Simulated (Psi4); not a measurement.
**TPSSh/cc-pVDZ run of C2H3ClO (acetyl chloride)**

Wanted: energy and forces of C2H3ClO (acetyl chloride). Input form: an ASE script.

Program for the calculation: Psi4 1.11.

5 further runs of the same task are left out: 5 that didn't finish.

### 1 The structure to begin with

C2H3ClO: 7 atoms, total charge 0, spin state singlet. SMILES: `CC(=O)Cl`. The shape is that of a PBE0-D4/def2-TZVP optimisation.

Bond lengths: C1–C2 1.491 Å, C2–O3 1.179 Å, C2–Cl4 1.794 Å, C1–H5 1.089 Å, C1–H6 1.091 Å, C1–H7 1.091 Å. Angles: C1–C2–O3 127.8°, C1–C2–Cl4 111.8°, O3–C2–Cl4 120.4°, C2–C1–H5 109.4°, C2–C1–H6 109.4°, C2–C1–H7 109.4°, H5–C1–H6 110.6°, H5–C1–H7 110.6°, H6–C1–H7 107.3°.

### 2 Energy and gradient at TPSSh/cc-pVDZ

Contents of c2h3clo.xyz:

```xyz
7
C2H3ClO
C      0.144710     0.666770     0.108700
C      0.017280    -0.815930     0.021550
O      0.681540    -1.630880     0.555040
Cl    -1.337090    -1.306820    -1.047030
H      0.973300     0.921250     0.767410
H     -0.788440     1.089970     0.484050
H      0.308710     1.075650    -0.889730
```

Contents of run_ase.py:

```python
import numpy as np
from ase.calculators.psi4 import Psi4
from ase.io import read

mol = read('c2h3clo.xyz')
calc = Psi4(atoms=mol, method='tpssh', basis='cc-pVDZ', memory='2200MB', num_threads=1, charge=0, multiplicity=1, label='psi4-calc', reference='rks')
calc.psi4.set_options({'puream': True, 'e_convergence': 1e-09, 'd_convergence': 1e-08, 'scf_type': 'pk', 'dft_radial_points': 99, 'dft_spherical_points': 590})
mol.calc = calc

forces = mol.get_forces()
print(f'energy: {mol.get_potential_energy():.6f} eV')
print('forces / eV A^-1')
print(np.round(forces, 5))
```

Launch:

```
$ python run_ase.py
```

What values should one expect? Wanted: total energy; dipole moment; HOMO energy; LUMO energy; HOMO–LUMO gap; largest force on an atom.

Computed results:

At TPSSh/cc-pVDZ:

```
                quantity          value
            total energy  -613.48581 Eh
           dipole moment         2.68 D
             HOMO energy       -7.53 eV
             LUMO energy       -1.32 eV
           HOMO–LUMO gap        6.22 eV
largest force on an atom     1.303 eV/Å
```

**Reading.** The largest force is 1.30 eV/Å: the shape isn't a stationary point for this species at this level. Experiment gives 2.72 D for the dipole moment (NIST CCCBDB), so the computed value is 0.04 D (1.6 %) too low.

**Sources of the measured values.**

NIST CCCBDB quotes, for the gas: dipole moment 2.72 D.

The Psi4 run behind this (7 atoms in its input) took 1.9 min of wall time on one thread of Intel Xeon at 2.5 GHz (Skylake/Cascade Lake). The host was shared with other jobs.
